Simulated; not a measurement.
# Zr₂Au: competing structures

All numbers below come from an electronic-structure code, DFT PBE, scalar-relativistic, plane waves, PAW. Settings: cutoff 420 eV, Γ-centred meshes no coarser than 0.19 Å⁻¹ for metals and 0.3 Å⁻¹ for insulators (2π included), Gaussian smearing.

These are static lattice energies at zero pressure. Only the structures computed here compete, so a lower one can exist. For metals, differences of a few meV/atom aren't resolved. Spin–orbit coupling is left out. No run is spin-polarised.

```csv
#,started from,space group,atoms,V (Å³/atom),ΔE (meV/atom),gap on mesh (eV),rattle test
1,database cell,I4/mmm (No. 139),3,21.3,0,0.00,-
2,sites of a reported Cr2B cell,I4/mcm (No. 140),6,21.4,67,0.00,-
3,a rattled cell,R32 (No. 155),6,20.6,174,0.00,-
4,"sites of a reported ThCu2 cell, changed",P6/mmm (No. 191),3,20.3,447,0.00,-
5,cubic Laves (C15) type,Fd-3m (No. 227),6,21.0,562,0.00,falls lower
```

The lowest structure: Space group I4/mmm (No. 139), tetragonal, a = 3.310 Å, c = 11.677 Å. Around Zr lie 4 Au at 3.00 Å and 8 Zr at 3.14–3.31 Å (next Zr at 3.75 Å); Au is coordinated by 8 Zr at 3.00 Å and 4 Au at 3.31 Å (next Zr at 3.97 Å). Its energy against the elements is -0.43 eV/atom. Formation energies are uncorrected and refer to the lowest elemental structures computed at the same level.

```xyz
3
Lattice="-1.6551 1.6551 5.8384 1.6551 -1.6551 5.8384 1.6551 1.6551 -5.8384" Properties=species:S:1:pos:R:3 pbc="T T T"
Zr    0.0000    0.0000    3.9657
Zr    0.0000    0.0000    7.7111
Au    0.0000    0.0000    0.0000
```

The second: Space group I4/mcm (No. 140), tetragonal, a = 6.822 Å, c = 5.514 Å. Around Zr lie 4 Au at 2.93 Å, 1 Zr at 2.97 Å, 6 Zr at 3.32–3.47 Å and 4 Zr at 3.65 Å; Au has 2 Au at 2.76 Å and 8 Zr at 2.93 Å.

Time and hardware: 12 of the runs behind this needed 5.2 s to 5 min of wall time each (median 56 s), on 1 to 2 threads of various AMD EPYC, Arm Neoverse and Intel Xeon processors (where recorded). Launch command of the longest: `dft run input.yaml --threads 1 --pin off --max-ram 2560MiB --backend cpu --events-out ev --progress --plain --runs-dir out`. Some hosts were shared, so the times are rough. The program was a development build.
